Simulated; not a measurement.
Enthalpy of formation of some cubic alkali halides

Method: HSE06 (PAW; the unnamed code). References are measured values at room or unstated temperature, uncorrected unless marked, so that the deviations hold thermal and zero-point effects besides the level's error.

Values in eV/atom.

```
solid           reference   HSE06  deviation (eV/atom)
--------------  ---------  ------  -------------------
CsCl-type CsCl     -2.295  -2.059               +0.236
CsCl-type CsI      -1.795  -1.679               +0.116
rock-salt LiCl      -2.12  -1.945               +0.175
rock-salt RbCl      -2.26  -2.075               +0.185
rock-salt KCl      -2.263  -2.088               +0.175
rock-salt KI       -1.699  -1.633               +0.066
rock-salt NaI      -1.492  -1.412               +0.080
```

Over these 7 solids the mean deviation is +0.148 eV/atom, the mean absolute deviation 0.148 eV/atom (median 0.175 eV/atom), and the worst case CsCl-type CsCl at +0.236 eV/atom; the value is above the reference in 7 of 7 cases.

Spin–orbit coupling is left out, also for the solids with elements from indium on (CsCl-type CsCl, CsCl-type CsI, rock-salt KI, rock-salt NaI); its size isn't shown.

Formation is from the elements' reference phases, gases as molecules.

Differences are worked out from the printed values.

The solid named is at each level's own relaxed cell; a reference phase can be a single point on another level's cell. Caveats: exact exchange on metals is sensitive to the k mesh and can open a false gap. Here this concerns the alkali metals used as reference phases, which enter all 7 values, and not the salts, which are insulators. The unnamed code's density-functional and Hartree–Fock values are scalar-relativistic unless marked +SOC, with PAW data made under PBE.

Not in this set, of the alkali halides with a reference value in our tables and a result at some level: 4 for a doubt noted on the run at HSE06; 3 for a reference of another kind, counted apart; 1 for no value at HSE06 (not run, a failed fit, an unstable or unbound cell, or a value held back for tests). These can be a level's best or worst cases. At least 2 more with a reference value are held back for tests. Solids without a released value at any level aren't counted. Sums of energies from LAMMPS, tight-binding programs and other DFT programs aren't taken. Layered and molecular crystals are counted apart.

References as tabulated in NASA TM-4513; Wang et al. (2021), doi:10.1038/s41598-021-94550-5; Zhang et al. (2018), doi:10.1038/s41524-018-0065-z; Friedrich et al. (2018), arXiv:1811.08952.
